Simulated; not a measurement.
# Al2H (doublet): correlated methods under varied settings at angle Al2–Al1–H3 = 85.5°

Aim: run Al2H (doublet) at one geometry under a spread of methods and options, and see what each costs and gives.

Computed with an electronic-structure code, Gaussian basis. Level: the settings change from run to run.

12 further runs of the same task are left out: 4 for a known fault of the program, 5 that didn't finish, 3 set aside as unsound or not needed.

**1. What is computed**

The geometry derives from a PBE0/def2-TZVP stationary point (not a proven minimum). One angle is set to the value named; bond lengths are kept.

3 atoms, charge 0, spin multiplicity 2.

Atoms are counted from 1 here; the program's logs count them from 0.

Bond lengths: Al1–Al2 2.677 Å, Al1–H3 1.619 Å. Angles: Al2–Al1–H3 85.5°.

**2. CASCI(5,5)/cc-pVDZ**

The input, in.yaml:

```yaml
crystal:
  periodic: [false, false, false]
  atoms:
    - {symbol: Al, position_ang: [-0.986648, 0.000000, 0.871741]}
    - {symbol: Al, position_ang: [0.979088, 0.000000, -0.945366]}
    - {symbol: H, position_ang: [0.202389, 0.000000, 1.970876]}
basis:
  gaussian: {orbitals: cc-pVDZ}
magnetization: {spin_polarized: false, initial_magnetization: 1}
correlation: {active_space: {window: {electrons: 5, orbitals: 5}, fixed_orbitals: true}}
scf: {lower_state_search: light}
output: {forces: true}
```

Run with:

```sh
$ dft run in.yaml --threads 1 --pin off --events-out ev --progress --plain --max-ram 2393MiB
```

The program printed:

```text
Functional definition: HF
  name "HF"
  cite "Fock, Z. Phys. 61, 126 (1930) doi:10.1007/BF01340294"
  parent pbe
  exchange = exact_x
  correlation = 0
406 factors; integrals over basis functions are off by at most 1.2e-3 eV
mean field evaluation 1: about -13178.4648 eV, gradient 7.7e0 eV
mean field evaluation 2: about -13178.4675 eV, gradient 7.7e0 eV
mean field evaluation 4: about -13179.1534 eV, gradient 1.1e0 eV
mean field evaluation 8: about -13179.1934 eV, gradient 2.4e-2 eV
mean field evaluation 16: about -13179.2089 eV, gradient 2.5e-1 eV
mean field evaluation 32: about -13178.2595 eV, gradient 7.9e0 eV
mean field evaluation 64: about -13179.3479 eV, gradient 3.2e-1 eV
mean field -13179.39724000 eV, -484.3339152535 hartree, gradient 1.7e-6 eV, S^2 0.750000; 10 other end points of the search recorded, 0 dependent functions left out
reference -13179.39724000 eV, -484.3339152535 hartree; 14, 13 occupied and 27, 28 virtual orbitals, 406 factors
state -13179.66935716 eV, -484.3439153750 hartree
the calculation of the forces begins
Total energy: -13179.66935716 eV, -484.3439153750 hartree
Atom 0 at    -0.986648     0.000000     0.871741 Å, force    -0.280163     0.000000     0.021926 eV/Å
Atom 1 at     0.979088     0.000000    -0.945366 Å, force     0.216135    -0.000000    -0.381480 eV/Å
Atom 2 at     0.202389     0.000000     1.970876 Å, force     0.064028    -0.000000     0.359553 eV/Å
Dipole moment:     0.051521     0.000000    -0.210077 e Å
```

Wall time 1.1 s (1 thread of Arm Neoverse V1, shared host).

From the report: 48 determinants; active occupations 1.99, 1.94, 1.00, 0.05, 0.01.

**3. HF/cc-pVDZ**

in.yaml: that of step 2 with these lines changed.

```diff
@@ -9,4 +9,3 @@
 magnetization: {spin_polarized: false, initial_magnetization: 1}
-correlation: {active_space: {window: {electrons: 5, orbitals: 5}, fixed_orbitals: true}}
-scf: {lower_state_search: light}
-output: {forces: true}
+hamiltonian: {xc: hf}
+output: {orbitals: {seedname: orbitals}}
```

The command is unchanged.

The program printed:

```text
Functional definition: HF
  name "HF"
  cite "Fock, Z. Phys. 61, 126 (1930) doi:10.1007/BF01340294"
  parent pbe
  exchange = exact_x
  correlation = 0
406 factors; integrals over basis functions are off by at most 1.2e-3 eV
mean field evaluation 1: about -13178.4648 eV, gradient 7.7e0 eV
mean field evaluation 2: about -13178.4675 eV, gradient 7.7e0 eV
mean field evaluation 4: about -13179.1534 eV, gradient 1.1e0 eV
mean field evaluation 8: about -13179.1934 eV, gradient 2.4e-2 eV
mean field evaluation 16: about -13179.2709 eV, gradient 6.6e-1 eV
mean field evaluation 32: about -13179.2021 eV, gradient 7.9e-1 eV
mean field evaluation 64: about -13177.1940 eV, gradient 1.0e0 eV
mean field evaluation 96: about -13178.4647 eV, gradient 1.9e0 eV
mean field evaluation 128: about -13179.0493 eV, gradient 3.8e0 eV
mean field evaluation 160: about -13179.3972 eV, gradient 1.7e-5 eV
mean field -13179.39724000 eV, -484.3339152535 hartree, gradient 1.7e-5 eV, S^2 0.750000; 4 other end points of the search recorded, 0 dependent functions left out
reference -13179.39724000 eV, -484.3339152535 hartree; 14, 13 occupied and 27, 28 virtual orbitals, 406 factors
Total energy: -13179.39724000 eV, -484.3339152535 hartree
```

Wall time 0.75 s (1 thread of Arm Neoverse V1, shared host).

**4. HF/cc-pVDZ**

in.yaml: that of step 3 with these lines changed.

```diff
@@ -8,4 +8,4 @@
   gaussian: {orbitals: cc-pVDZ}
-magnetization: {spin_polarized: false, initial_magnetization: 1}
+magnetization: {spin_polarized: true, initial_magnetization: 1}
 hamiltonian: {xc: hf}
-output: {orbitals: {seedname: orbitals}}
+output: {forces: true, orbitals: {seedname: orbitals}}
```

The command is unchanged.

The program printed:

```text
Functional definition: HF
  name "HF"
  cite "Fock, Z. Phys. 61, 126 (1930) doi:10.1007/BF01340294"
  parent pbe
  exchange = exact_x
  correlation = 0
406 factors; integrals over basis functions are off by at most 1.2e-3 eV
mean field evaluation 1: about -13178.4616 eV, gradient 6.0e0 eV
mean field evaluation 2: about -13178.4644 eV, gradient 6.0e0 eV
mean field evaluation 4: about -13179.1882 eV, gradient 9.9e-1 eV
mean field evaluation 8: about -13179.2673 eV, gradient 2.6e-1 eV
mean field evaluation 16: about -13179.5065 eV, gradient 1.0e-1 eV
mean field evaluation 32: about -13179.4989 eV, gradient 2.1e-1 eV
mean field evaluation 64: about -13179.2774 eV, gradient 1.3e0 eV
mean field evaluation 96: about -13179.5036 eV, gradient 1.3e-1 eV
mean field evaluation 128: about -13179.4519 eV, gradient 5.1e-1 eV
mean field evaluation 160: about -13179.6568 eV, gradient 1.9e-1 eV
mean field evaluation 192: about -13179.6500 eV, gradient 2.1e-2 eV
mean field evaluation 224: about -13179.6497 eV, gradient 4.1e-2 eV
mean field evaluation 256: about -13179.6032 eV, gradient 3.1e-1 eV
mean field evaluation 288: about -13179.6512 eV, gradient 2.8e-2 eV
mean field evaluation 320: about -13177.5027 eV, gradient 5.7e0 eV
mean field evaluation 352: about -13179.5667 eV, gradient 3.9e-1 eV
mean field evaluation 384: about -13179.6013 eV, gradient 6.7e-1 eV
mean field evaluation 416: about -13179.6305 eV, gradient 2.1e-1 eV
mean field evaluation 448: about -13178.4617 eV, gradient 6.0e0 eV
mean field evaluation 480: about -13179.3527 eV, gradient 5.9e-1 eV
mean field -13179.66751883 eV, -484.3438478177 hartree, gradient 2.5e-6 eV, S^2 1.123109; 12 other end points of the search recorded, 0 dependent functions left out
the calculation of the forces begins
reference -13179.66751883 eV, -484.3438478177 hartree; 14, 13 occupied and 27, 28 virtual orbitals, 406 factors
Total energy: -13179.66751883 eV, -484.3438478177 hartree
Atom 0 at    -0.986648     0.000000     0.871741 Å, force    -0.256470    -0.000000    -0.053210 eV/Å
Atom 1 at     0.979088     0.000000    -0.945366 Å, force     0.162860    -0.000000    -0.330003 eV/Å
Atom 2 at     0.202389     0.000000     1.970876 Å, force     0.093610     0.000000     0.383212 eV/Å
Dipole moment:     0.045409     0.081566    -0.226511 e Å
```

Wall time 2.3 s (1 thread of Arm Neoverse V1, shared host).

From the report: ⟨S²⟩ of the determinant 1.123 (pure doublet: 0.75).

**5. BCCD/cc-pVDZ**

The input, in.yaml:

```yaml
crystal:
  periodic: [false, false, false]
  atoms:
    - {symbol: Al, position_ang: [-0.986648, 0.000000, 0.871741]}
    - {symbol: Al, position_ang: [0.979088, 0.000000, -0.945366]}
    - {symbol: H, position_ang: [0.202389, 0.000000, 1.970876]}
basis:
  gaussian: {orbitals: cc-pVDZ}
magnetization: {spin_polarized: false, initial_magnetization: 1}
hamiltonian: {xc: {name: B3LYP}}
correlation: {method: bccd, electrons: all}
scf: {omitted_lower_state_checks: [cluster_reference]}
```

The command is unchanged.

The program printed:

```text
Functional definition: B3LYP
  name "B3LYP"
  cite "Stephens, Devlin, Chabalowski & Frisch, J. Phys. Chem. 98, 11623 (1994) doi:10.1021/j100096a001"
  cite "Becke, Phys. Rev. A 38, 3098 (1988) doi:10.1103/PhysRevA.38.3098"
  cite "Lee, Yang & Parr, Phys. Rev. B 37, 785 (1988) doi:10.1103/PhysRevB.37.785"
  cite "Vosko, Wilk & Nusair, Can. J. Phys. 58, 1200 (1980) doi:10.1139/p80-159"
  parameter a0 = 0.2
  parameter ax = 0.72
  parameter ac = 0.81
  exchange = (1 - a0 - ax)*slater_x + ax*b88_x + a0*exact_x
  correlation = (1 - ac)*vwn_rpa_c + ac*lyp_c
these checks for a lower state are left out or cut short: cluster_reference
406 factors; integrals over basis functions are off by at most 1.2e-3 eV
mean field evaluation 1: about -13207.7318 eV, gradient 1.1e1 eV
mean field evaluation 2: about -13207.7545 eV, gradient 1.1e1 eV
mean field evaluation 4: about -13208.3645 eV, gradient 4.9e0 eV
mean field evaluation 8: about -13208.6247 eV, gradient 1.7e-1 eV
mean field evaluation 16: about -13208.6250 eV, gradient 5.8e-4 eV
mean field evaluation 32: about -13208.5411 eV, gradient 2.5e-1 eV
mean field evaluation 64: about -13208.4041 eV, gradient 1.3e0 eV
mean field evaluation 96: about -13208.5560 eV, gradient 6.5e-1 eV
mean field -13208.62498440 eV, -485.4080150489 hartree, gradient 1.8e-6 eV, S^2 0.750000; 9 other end points of the search recorded, 0 dependent functions left out
reference -13179.13455402 eV, -484.3242617218 hartree; 14, 13 occupied and 27, 28 virtual orbitals, 406 factors
second order -3.09067860 eV of doubles, -0.27985855 eV of singles
cycle   1  -3.88988849 eV  change   -5.2e-1 eV  update   8.2e-2
cycle   2  -4.11035807 eV  change   -2.2e-1 eV  update   3.4e-2
cycle   3  -4.15433209 eV  change   -4.4e-2 eV  update   1.4e-2
cycle   4  -4.15770039 eV  change   -3.4e-3 eV  update   5.9e-3
cycle   5  -4.15912738 eV  change   -1.4e-3 eV  update   2.6e-3
cycle   6  -4.15858514 eV  change    5.4e-4 eV  update   1.6e-3
cycle   7  -4.15850086 eV  change    8.4e-5 eV  update   1.1e-3
cycle   8  -4.15877293 eV  change   -2.7e-4 eV  update   6.6e-4
cycle   9  -4.15853745 eV  change    2.4e-4 eV  update   3.7e-4
cycle  10  -4.15851067 eV  change    2.7e-5 eV  update   1.9e-4
cycle  11  -4.15854285 eV  change   -3.2e-5 eV  update   1.2e-4
cycle  12  -4.15857243 eV  change   -3.0e-5 eV  update   7.6e-5
cycle  13  -4.15856783 eV  change    4.6e-6 eV  update   4.1e-5
cycle  14  -4.15854789 eV  change    2.0e-5 eV  update   1.7e-5
Total energy: -13183.29310191 eV, -484.4770855381 hartree
Checks for a lower state left out: cluster_reference
```

Run time: 10 s. Hardware: 1 thread of Arm Neoverse V1, shared host.

From the report: correlation -4.1585 eV; largest double amplitude 0.07.

**6. CCSDT(Q) on UHF/cc-pVDZ**

The input, in.yaml:

```yaml
crystal:
  periodic: [false, false, false]
  atoms:
    - {symbol: Al, position_ang: [-0.986648, 0.000000, 0.871741]}
    - {symbol: Al, position_ang: [0.979088, 0.000000, -0.945366]}
    - {symbol: H, position_ang: [0.202389, 0.000000, 1.970876]}
basis:
  gaussian: {orbitals: cc-pVDZ, point_charges: [{charge: -1.00, position_ang: [4.955, 0.662, 0.589]}]}
magnetization: {spin_polarized: true, initial_magnetization: 1}
correlation: {method: ccsdt_q, electrons: outside_noble_gas}
```

Launched as before.

The program printed:

```text
Functional definition: HF
  name "HF"
  cite "Fock, Z. Phys. 61, 126 (1930) doi:10.1007/BF01340294"
  parent pbe
  exchange = exact_x
  correlation = 0
769 factors; integrals over basis functions are off by at most 1.6e-7 eV
mean field evaluation 1: about -13178.5093 eV, gradient 6.8e0 eV
mean field evaluation 2: about -13178.5118 eV, gradient 6.8e0 eV
mean field evaluation 4: about -13179.4444 eV, gradient 1.0e0 eV
mean field evaluation 8: about -13179.5505 eV, gradient 3.0e-1 eV
mean field evaluation 16: about -13179.7669 eV, gradient 9.7e-1 eV
mean field evaluation 32: about -13179.4852 eV, gradient 5.5e-1 eV
mean field evaluation 64: about -13179.9069 eV, gradient 5.7e-2 eV
mean field evaluation 96: about -13179.8580 eV, gradient 9.5e-1 eV
mean field evaluation 128: about -13179.8931 eV, gradient 2.3e-1 eV
mean field evaluation 160: about -13179.6946 eV, gradient 2.4e-1 eV
mean field evaluation 192: about -13179.6026 eV, gradient 8.6e-1 eV
mean field evaluation 224: about -13178.8720 eV, gradient 1.0e-1 eV
mean field evaluation 256: about -13179.6561 eV, gradient 3.3e-1 eV
mean field evaluation 288: about -13176.0192 eV, gradient 8.7e0 eV
mean field evaluation 320: about -13178.1915 eV, gradient 2.4e0 eV
mean field evaluation 352: about -13178.1855 eV, gradient 1.1e-1 eV
mean field evaluation 384: about -13177.8550 eV, gradient 1.2e0 eV
mean field evaluation 416: about -13177.6707 eV, gradient 2.1e0 eV
mean field evaluation 448: about -13177.4934 eV, gradient 4.3e0 eV
mean field evaluation 480: about -13177.7767 eV, gradient 4.0e0 eV
mean field evaluation 512: about -13178.4042 eV, gradient 2.4e-1 eV
mean field evaluation 544: about -13178.8769 eV, gradient 1.9e-2 eV
mean field evaluation 576: about -13178.2245 eV, gradient 3.6e0 eV
mean field evaluation 608: about -13177.4965 eV, gradient 9.4e-3 eV
mean field evaluation 640: about -13177.9673 eV, gradient 4.5e-1 eV
mean field evaluation 672: about -13177.9661 eV, gradient 2.4e-1 eV
mean field evaluation 704: about -13177.4942 eV, gradient 1.9e-2 eV
mean field -13179.90783543 eV, -484.3526792895 hartree, gradient 2.7e-6 eV, S^2 1.054184; 26 other end points of the search recorded, 0 dependent functions left out
determinant -13179.90783543 eV, -484.3526792895 hartree, with singles and doubles -13183.29354902 eV, -484.4771019693 hartree
determinant -13179.90663111 eV, -484.3526350317 hartree, with singles and doubles -13183.29110243 eV, -484.4770120587 hartree
determinant -13179.72626444 eV, -484.3460066788 hartree, with singles and doubles -13183.13056428 eV, -484.4711123904 hartree
determinant -13179.67383838 eV, -484.3440800567 hartree, with singles and doubles -13183.07858021 eV, -484.4692020111 hartree
determinant -13179.53255972 eV, -484.3388881616 hartree, with singles and doubles -13183.19262947 eV, -484.4733932442 hartree
determinant -13178.87707657 eV, -484.3147996004 hartree, with singles and doubles -13181.94992055 eV, -484.4277245336 hartree
determinant -13178.44329362 eV, -484.2988583710 hartree, with singles and doubles -13181.89069915 eV, -484.4255481875 hartree
determinant -13178.39576405 eV, -484.2971116915 hartree, with singles and doubles -13181.95248537 eV, -484.4278187891 hartree
determinant -13178.18629919 eV, -484.2894139996 hartree, with singles and doubles -13181.62333369 eV, -484.4157226878 hartree
determinant -13178.05042288 eV, -484.2844206375 hartree, with singles and doubles -13181.21469431 eV, -484.4007054677 hartree
determinant -13177.49645459 eV, -484.2640626783 hartree, with singles and doubles -13181.32867603 eV, -484.4048942188 hartree
determinant -13177.31501763 eV, -484.2573949930 hartree, with singles and doubles -13180.33432245 eV, -484.3683523986 hartree
determinant -13177.12487299 eV, -484.2504073063 hartree, with singles and doubles -13181.15225960 eV, -484.3984110346 hartree
determinant -13179.90783543 eV, -484.3526792895 hartree, with singles and doubles -13183.31150682 eV, -484.4777619062 hartree
determinant -13179.90663111 eV, -484.3526350317 hartree, with singles and doubles -13183.31066530 eV, -484.4777309809 hartree
determinant -13179.72626444 eV, -484.3460066788 hartree, with no singles and doubles
determinant -13179.67383838 eV, -484.3440800567 hartree, with singles and doubles -13183.12988422 eV, -484.4710873988 hartree
determinant -13179.53255972 eV, -484.3388881616 hartree, with singles and doubles -13183.19225836 eV, -484.4733796060 hartree
determinant -13179.89478739 eV, -484.3521997831 hartree, with singles and doubles -13183.31787164 eV, -484.4779958089 hartree
determinant -13179.89478739 eV, -484.3521997831 hartree, with singles and doubles -13183.31833907 eV, -484.4780129865 hartree
10 core orbitals not correlated: weight in the atoms' cores, before any rotation towards them, 1.000 or more for the frozen orbitals, at most 0.000 for the correlated occupied ones
reference -13179.89478738 eV, -484.3521997825 hartree; 4, 3 occupied and 27, 28 virtual orbitals, 769 factors
second order -2.42337369 eV of doubles, -0.00000000 eV of singles
cycle   1  -3.03055431 eV  change   -6.1e-1 eV  update   9.7e-2
cycle   2  -3.47327098 eV  change   -4.4e-1 eV  update   5.3e-2
cycle   3  -3.53697080 eV  change   -6.4e-2 eV  update   2.5e-2
cycle   4  -3.55835801 eV  change   -2.1e-2 eV  update   1.4e-2
cycle   5  -3.56411746 eV  change   -5.8e-3 eV  update   7.1e-3
cycle   6  -3.56448574 eV  change   -3.7e-4 eV  update   4.2e-3
cycle   7  -3.56493853 eV  change   -4.5e-4 eV  update   2.3e-3
cycle   8  -3.56670061 eV  change   -1.8e-3 eV  update   1.5e-3
cycle   9  -3.56677880 eV  change   -7.8e-5 eV  update   1.1e-3
cycle  10  -3.56619869 eV  change    5.8e-4 eV  update   9.8e-4
cycle  11  -3.56633467 eV  change   -1.4e-4 eV  update   9.1e-4
cycle  12  -3.56649155 eV  change   -1.6e-4 eV  update   8.7e-4
cycle  13  -3.56689832 eV  change   -4.1e-4 eV  update   8.4e-4
cycle  14  -3.56698877 eV  change   -9.0e-5 eV  update   8.2e-4
cycle  15  -3.56671342 eV  change    2.8e-4 eV  update   7.9e-4
cycle  16  -3.56665778 eV  change    5.6e-5 eV  update   7.5e-4
cycle  17  -3.56710367 eV  change   -4.5e-4 eV  update   6.7e-4
cycle  18  -3.56778091 eV  change   -6.8e-4 eV  update   5.4e-4
cycle  19  -3.56814073 eV  change   -3.6e-4 eV  update   4.0e-4
cycle  20  -3.56799603 eV  change    1.4e-4 eV  update   2.9e-4
cycle  21  -3.56785549 eV  change    1.4e-4 eV  update   1.7e-4
cycle  22  -3.56777706 eV  change    7.8e-5 eV  update   1.0e-4
cycle  23  -3.56780441 eV  change   -2.7e-5 eV  update   6.4e-5
cycle  24  -3.56783978 eV  change   -3.5e-5 eV  update   4.3e-5
cycle  25  -3.56785507 eV  change   -1.5e-5 eV  update   2.8e-5
cycle  26  -3.56786085 eV  change   -5.8e-6 eV  update   1.9e-5
cycle  27  -3.56785846 eV  change    2.4e-6 eV  update   1.3e-5
cycle  28  -3.56785943 eV  change   -9.8e-7 eV  update   9.7e-6
cycle  29  -3.56786014 eV  change   -7.0e-7 eV  update   7.4e-6
cycle  30  -3.56786245 eV  change   -2.3e-6 eV  update   5.8e-6
cycle  31  -3.56786374 eV  change   -1.3e-6 eV  update   4.2e-6
cycle  32  -3.56786321 eV  change    5.3e-7 eV  update   3.0e-6
cycle  33  -3.56786238 eV  change    8.3e-7 eV  update   2.3e-6
cycle  34  -3.56786190 eV  change    4.8e-7 eV  update   1.8e-6
cycle  35  -3.56786192 eV  change   -1.1e-8 eV  update   1.6e-6
cycle  36  -3.56786227 eV  change   -3.6e-7 eV  update   1.4e-6
cycle   1  -3.56786268 eV  update   1.1e-6
cycle   2  -3.56786264 eV  change    3.9e-8 eV  update   1.1e-6
cycle   3  -3.56786262 eV  change    2.1e-8 eV  update   1.1e-6
cycle   4  -3.56786281 eV  change   -1.8e-7 eV  update   1.0e-6
cycle   5  -3.56786298 eV  change   -1.7e-7 eV  update   1.0e-6
cycle   6  -3.56786312 eV  change   -1.4e-7 eV  update   9.5e-7
cycle   7  -3.56786318 eV  change   -5.8e-8 eV  update   8.6e-7
cycle   8  -3.56786348 eV  change   -3.0e-7 eV  update   7.7e-7
cycle   9  -3.56786394 eV  change   -4.6e-7 eV  update   6.5e-7
perturbative correction -0.00676795 eV, -0.0002487175 hartree
Total energy: -13183.46941926 eV, -484.4835650814 hartree
```

It took 35 s on 1 thread of Arm Neoverse V1, shared host.

From the report: ⟨S²⟩ of the determinant 0.872 (pure doublet: 0.75); correlation -3.5746 eV; T1 0.061; largest double amplitude 0.07.

(Continued in part 2 of 2.)
